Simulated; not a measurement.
In PBEsol in a plane-wave PAW code, Ru in the hcp (Mg type) structure (P6_3/mmc) relaxes to a = 2.690 Å, c = 4.251 Å. Ru has 12 nearest neighbours from 2.63 Å (anticuboctahedral).

Electronic character: metallic (no gap).

Measured, for comparison: V (Å³/atom) 13.45 [static lattice; 0 K; as given in K. Lejaeghere, V. Van Speybroeck, G. Van Oost et al., Critical reviews in solid state and materials sciences (2013), arXiv:1204.2733] against 13.32. The calculation is for a static lattice.

The PBEsol relaxation kept the symmetry of its start. The run is not spin-polarised. Axis ratios of metals converge slowly with the k-mesh, so a and c are less sure than the volume. Spin–orbit coupling is left out wherever it is not named.

Potentials: the later of the program's two PAW sets.
